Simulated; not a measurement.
# C4H5F: one molecule under many settings, part 2 of 2

Gaussian basis; the settings change from run to run. Earlier steps stand in the parts before.

### Step 7. B97M-V/aug-pcseg-2

Options: charge +1, multiplicity 2, atoms shaken by 0.15 Å.

in.yaml

```yaml
crystal:
  periodic: [false, false, false]
  atoms:
    - {symbol: C, position_ang: [-1.418083, 1.826727, -0.216401]}
    - {symbol: C, position_ang: [-0.510094, 0.507955, -0.160713]}
    - {symbol: C, position_ang: [0.403727, 0.293687, -0.517612]}
    - {symbol: C, position_ang: [0.306489, -1.160919, 0.613328]}
    - {symbol: F, position_ang: [0.654831, -0.315858, -1.563718]}
    - {symbol: H, position_ang: [-2.706209, 2.335618, 0.098833]}
    - {symbol: H, position_ang: [1.566437, 0.841488, -0.236253]}
    - {symbol: H, position_ang: [1.489216, -1.590347, 0.585398]}
    - {symbol: H, position_ang: [0.488439, -0.706224, 1.393057]}
    - {symbol: H, position_ang: [-0.542244, -1.524400, 0.109113]}
basis:
  gaussian: {orbitals: aug-pcseg-2}
total_charge: 1
magnetization: {spin_polarized: true, initial_magnetization: 1}
hamiltonian: {xc: {name: B97M-V}}
output: {forces: true}
```

On the command line:

```console
dft run in.yaml --threads 2 --pin off --events-out ev --progress --plain --max-ram 4352MiB
```

The log of the run, shortened:

```text
Functional definition: B97M-V
  name "B97M-V"
  cite "Mardirossian & Head-Gordon, J. Chem. Phys. 142, 074111 (2015) doi:10.1063/1.4907719"
  cite "Becke, J. Chem. Phys. 107, 8554 (1997) doi:10.1063/1.475007"
  cite "Vydrov & Van Voorhis, J. Chem. Phys. 133, 244103 (2010) doi:10.1063/1.3521275"
  # Of w^i u^j: cxij and so on, Table III.
[...]
  gx(w, u) = cx00 + cx01*u + cx02*u^2 + (cx10 + cx11*u)*w
  gss(w, u) = css00 + css02*u^2 + css10*w + (css32*w^3 + css42*w^4)*u^2
  gos(w, u) = cos00 + cos01*u + cos03*u^3 + cos10*w + cos32*w^3*u^2
[...]
      + integral(e_c_pw_mod_opposite_spin*gos(b97_w_opposite, b97_u_opposite)) + vv10(b, c)
1312 factors; their error is unknown
[...]
mean field -6921.52486770 eV, -254.3613473098 hartree, gradient 1.2e-5 eV, S^2 0.977558; 3 other end points of the search recorded, 0 dependent functions left out
[...]
Atom 0 at    -1.418083     1.826727    -0.216401 Å, force    -0.486626    -4.899197     2.067241 eV/Å
Atom 1 at    -0.510094     0.507955    -0.160713 Å, force   -49.437651    19.885231    17.323564 eV/Å
Atom 2 at     0.403727     0.293687    -0.517612 Å, force    47.837975    -7.884576   -13.547870 eV/Å
Atom 3 at     0.306489    -1.160919     0.613328 Å, force     3.151069    -3.603445    -6.038061 eV/Å
Atom 4 at     0.654831    -0.315858    -1.563718 Å, force     1.897977    -3.429055    -6.647211 eV/Å
Atom 5 at    -2.706209     2.335618     0.098833 Å, force     4.183808    -1.897807    -0.966821 eV/Å
Atom 6 at     1.566437     0.841488    -0.236253 Å, force    -2.713661    -1.012513    -0.082567 eV/Å
Atom 7 at     1.489216    -1.590347     0.585398 Å, force    -3.344173     0.830510    -1.619057 eV/Å
Atom 8 at     0.488439    -0.706224     1.393057 Å, force    -0.571118     3.708656     8.752525 eV/Å
Atom 9 at    -0.542244    -1.524400     0.109113 Å, force    -0.517601    -1.697803     0.758256 eV/Å
Dipole moment:    -0.296780     0.140739     0.666012 e Å
```

Run time: 2.2 min. Hardware: 2 threads of Arm Neoverse V1, shared host; peak memory 0.9 GiB.

Largest force 56.032 eV/Å, ⟨S²⟩ 0.978. The spin excess of 0.23 shows a contaminated determinant.

### Step 8. HSE06/def2-SVP

This run has atoms shaken by 0.15 Å, density fitting with def2-universal-jkfit, finite nuclei, relativity set to none.

in.yaml

```yaml
crystal:
  periodic: [false, false, false]
  atoms:
    - {symbol: C, position_ang: [-1.329617, 1.652147, 0.009248]}
    - {symbol: C, position_ang: [-0.775553, 1.011636, -0.111048]}
    - {symbol: C, position_ang: [0.472255, 0.077309, -0.358882]}
    - {symbol: C, position_ang: [0.379769, -0.977997, 0.390405]}
    - {symbol: F, position_ang: [0.572181, -0.094249, -1.905239]}
    - {symbol: H, position_ang: [-2.340286, 2.151249, -0.481023]}
    - {symbol: H, position_ang: [1.565933, 0.416996, -0.332211]}
    - {symbol: H, position_ang: [1.452579, -1.606516, 0.552192]}
    - {symbol: H, position_ang: [0.577413, -0.942222, 1.377505]}
    - {symbol: H, position_ang: [-0.259112, -1.674943, 0.249059]}
basis:
  gaussian: {orbitals: def2-SVP, fitting: {mean_field: def2-universal-jkfit}, nuclear_model: gaussian}
hamiltonian: {xc: {name: HSE06}, pseudopotentials: {relativity: none}}
```

The command is unchanged.

The log of the run, shortened:

```text
Functional definition: HSE06
  name "HSE06"
  cite "Heyd, Scuseria & Ernzerhof, J. Chem. Phys. 118, 8207 (2003) doi:10.1063/1.1564060"
  cite "Krukau, Vydrov, Izmaylov & Scuseria, J. Chem. Phys. 125, 224106 (2006) doi:10.1063/1.2404663"
  cite "Heyd & Scuseria, J. Chem. Phys. 120, 7274 (2004) doi:10.1063/1.1668634"
  cite "Ernzerhof & Perdew, J. Chem. Phys. 109, 3313 (1998) doi:10.1063/1.476928"
  cite "Perdew, Burke & Ernzerhof, Phys. Rev. Lett. 77, 3865 (1996) doi:10.1103/PhysRevLett.77.3865"
  parent pbe
[...]
  # The whole range is PBE's own exchange, as in plane waves. The composition of these papers is wPBEh.
[...]
467 factors; integrals over basis functions are off by at most 2.9e-1 eV
467 factors; integrals over basis functions are off by at most 1.8e-7 eV
[...]
mean field -6911.79762567 eV, -254.0038777586 hartree, gradient 7.0e-5 eV, S^2 0.000000; 0 other end points of the search recorded, 0 dependent functions left out
reference -6911.79765411 eV, -254.0038788038 hartree; 19, 19 occupied and 76, 76 virtual orbitals, 467 factors
Total energy: -6911.79765411 eV, -254.0038788038 hartree
```

Run time: 1.2 s. Hardware: 2 threads of Arm Neoverse V1, shared host.

### Step 9. r2SCAN/cc-pVDZ

Set apart from the defaults: unrestricted orbitals, a grid of angular degree 47, rVV10 dispersion.

in.yaml

```yaml
crystal:
  periodic: [false, false, false]
  atoms:
    - {symbol: C, position_ang: [-1.549007, 1.663751, -0.194152]}
    - {symbol: C, position_ang: [-0.599212, 0.940606, -0.307956]}
    - {symbol: C, position_ang: [0.557685, 0.060529, -0.411225]}
    - {symbol: C, position_ang: [0.499427, -1.094912, 0.562662]}
    - {symbol: F, position_ang: [0.642065, -0.443008, -1.703641]}
    - {symbol: H, position_ang: [-2.393373, 2.305594, -0.102536]}
    - {symbol: H, position_ang: [1.467203, 0.650289, -0.248875]}
    - {symbol: H, position_ang: [1.381356, -1.724472, 0.436815]}
    - {symbol: H, position_ang: [0.473795, -0.719343, 1.586812]}
    - {symbol: H, position_ang: [-0.396838, -1.690133, 0.384998]}
basis:
  gaussian: {orbitals: cc-pVDZ, final_grid: {core_spheres: 20, valence_spheres: 16, degree: 47}}
magnetization: {spin_polarized: true, initial_magnetization: 0}
hamiltonian: {xc: {name: r2SCAN}, dispersion: rvv10}
output: {forces: true}
```

The command is unchanged.

The log of the run, shortened:

```text
Functional definition: r2SCAN+rVV10
  name "r2SCAN+rVV10"
  cite "Furness, Kaplan, Ning, Perdew & Sun, J. Phys. Chem. Lett. 11, 8208 (2020) doi:10.1021/acs.jpclett.0c02405"
  cite "Furness, Kaplan, Ning, Perdew & Sun, J. Phys. Chem. Lett. 11, 9248 (2020) doi:10.1021/acs.jpclett.0c03077"
  cite "Vydrov & Van Voorhis, J. Chem. Phys. 133, 244103 (2010) doi:10.1063/1.3521275"
  cite "Sabatini, Gorni & de Gironcoli, Phys. Rev. B 87, 041108(R) (2013) doi:10.1103/PhysRevB.87.041108"
  cite "Ning et al., Phys. Rev. B 106, 075422 (2022) doi:10.1103/PhysRevB.106.075422"
  parent "r2scan"
[...]
1146 factors; their error is unknown
[...]
mean field -6939.17848139 eV, -255.0101056470 hartree, gradient 2.7e-5 eV, S^2 0.000000; 0 other end points of the search recorded, 0 dependent functions left out
[...]
Atom 0 at    -1.549007     1.663751    -0.194152 Å, force    -1.133695     0.860120     0.133293 eV/Å
Atom 1 at    -0.599212     0.940606    -0.307956 Å, force     1.238155    -0.942390    -0.116141 eV/Å
Atom 2 at     0.557685     0.060529    -0.411225 Å, force    -0.123819     0.039401     0.187708 eV/Å
Atom 3 at     0.499427    -1.094912     0.562662 Å, force     0.017947     0.124278    -0.058075 eV/Å
Atom 4 at     0.642065    -0.443008    -1.703641 Å, force     0.016759    -0.218318    -0.451877 eV/Å
Atom 5 at    -2.393373     2.305594    -0.102536 Å, force    -0.271976     0.206395     0.026787 eV/Å
Atom 6 at     1.467203     0.650289    -0.248875 Å, force     0.283864     0.193597     0.087297 eV/Å
Atom 7 at     1.381356    -1.724472     0.436815 Å, force     0.248130    -0.181296    -0.046687 eV/Å
Atom 8 at     0.473795    -0.719343     1.586812 Å, force    -0.010202     0.092671     0.304156 eV/Å
Atom 9 at    -0.396838    -1.690133     0.384998 Å, force    -0.265163    -0.174458    -0.066460 eV/Å
Dipole moment:     0.005259     0.055263     0.355603 e Å
```

Run time: 9.5 s. Hardware: 2 threads of Arm Neoverse V1, shared host.

Largest force 1.560 eV/Å, dipole 1.73 D, ⟨S²⟩ 0.000.

### Step 10. B97M-V/def2-mTZVP

Options: unrestricted orbitals, a point charge of 0.50 e beside it, the search for lower states set to off.

in.yaml: that of step 9 with these lines changed.

```diff
@@ -14,5 +14,6 @@
 basis:
-  gaussian: {orbitals: cc-pVDZ, final_grid: {core_spheres: 20, valence_spheres: 16, degree: 47}}
+  gaussian: {orbitals: def2-mTZVP, point_charges: [{charge: 0.50, position_ang: [4.564, 0.704, 0.257]}]}
 magnetization: {spin_polarized: true, initial_magnetization: 0}
-hamiltonian: {xc: {name: r2SCAN}, dispersion: rvv10}
+hamiltonian: {xc: {name: B97M-V}}
+scf: {lower_state_search: off}
 output: {forces: true}
```

Same command.

The log of the run, shortened:

```text
Functional definition: B97M-V
  name "B97M-V"
  cite "Mardirossian & Head-Gordon, J. Chem. Phys. 142, 074111 (2015) doi:10.1063/1.4907719"
  cite "Becke, J. Chem. Phys. 107, 8554 (1997) doi:10.1063/1.475007"
  cite "Vydrov & Van Voorhis, J. Chem. Phys. 133, 244103 (2010) doi:10.1063/1.3521275"
  # Of w^i u^j: cxij and so on, Table III.
[...]
  gx(w, u) = cx00 + cx01*u + cx02*u^2 + (cx10 + cx11*u)*w
  gss(w, u) = css00 + css02*u^2 + css10*w + (css32*w^3 + css42*w^4)*u^2
  gos(w, u) = cos00 + cos01*u + cos03*u^3 + cos10*w + cos32*w^3*u^2
[...]
      + integral(e_c_pw_mod_opposite_spin*gos(b97_w_opposite, b97_u_opposite)) + vv10(b, c)
[...]
1099 factors; their error is unknown
[...]
mean field -6945.60512751 eV, -255.2462805356 hartree, gradient 7.4e-6 eV, S^2 0.000000; 0 other end points of the search recorded, 0 dependent functions left out
[...]
Atom 1 at    -0.599212     0.940606    -0.307956 Å, force     0.151242    -0.053147     0.009444 eV/Å
Atom 2 at     0.557685     0.060529    -0.411225 Å, force    -0.443352     0.176193     0.292089 eV/Å
Atom 3 at     0.499427    -1.094912     0.562662 Å, force     0.021047     0.074006    -0.035647 eV/Å
Atom 4 at     0.642065    -0.443008    -1.703641 Å, force     0.107556    -0.094729    -0.171583 eV/Å
Atom 5 at    -2.393373     2.305594    -0.102536 Å, force     0.159473    -0.139912    -0.026186 eV/Å
Atom 6 at     1.467203     0.650289    -0.248875 Å, force     0.000248     0.005783    -0.006423 eV/Å
Atom 7 at     1.381356    -1.724472     0.436815 Å, force    -0.129640    -0.002292     0.022838 eV/Å
Atom 8 at     0.473795    -0.719343     1.586812 Å, force    -0.020466    -0.079330    -0.115323 eV/Å
Atom 9 at    -0.396838    -1.690133     0.384998 Å, force     0.167216     0.071356     0.041230 eV/Å
Dipole moment:    -0.164456     0.080599     0.382043 e Å
Checks for a lower state left out: stability, starts, cluster_reference, orbital_swaps, neighbouring_geometries, increment
```

Wall time 8 s (2 threads of Arm Neoverse V1, shared host).

Largest force 0.559 eV/Å, dipole 2.03 D, ⟨S²⟩ 0.000.

### Step 11. All runs side by side

```tsv
level	charge	multiplicity	geometry	functions	energy (eV)	time
HSE06/def2-SVP	-1	2	relaxed, point charge	95	-6933.861	11 s
PBE/def2-TZVPP	0	3	relaxed, point charge	225	-6934.625	19 s
r2SCANh/6-31G	0	1	shaken, point charge	55	-6933.104	1.3 s
B97/cc-pVTZ	0	1	relaxed	220	-6944.482	39 s
PBEsol/cc-pVTZ-DK	0	3	shaken	220	-6910.139	25 s
B97M-V/aug-pcseg-2	1	2	shaken	345	-6921.525	2.2 min
HSE06/def2-SVP	0	1	shaken	95	-6911.798	1.2 s
r2SCAN/cc-pVDZ	0	1	relaxed	95	-6939.178	9.5 s
B97M-V/def2-mTZVP	0	1	relaxed, point charge	110	-6945.605	8 s
```

### Step 12. Summary of results

What follows sums up all 2 parts.

| quantity | value |
| --- | --- |
| runs | 9 |
| quickest | HSE06/def2-SVP, 1.2 s |
| slowest | B97M-V/aug-pcseg-2, 2.2 min |
| spread of total energies, same state and geometry | 5.3 eV |

B97M-V/aug-pcseg-2 took 104 times as long as HSE06/def2-SVP. The jobs differ in tasks and options as well as level. The totals spread over 5 eV; they can't be compared across methods or bases. At the PBE0-D4/def2-TZVP geometry and in the same state, runs without warnings or point charges leave forces up to 1.56 eV/Å (r2SCAN/cc-pVDZ).
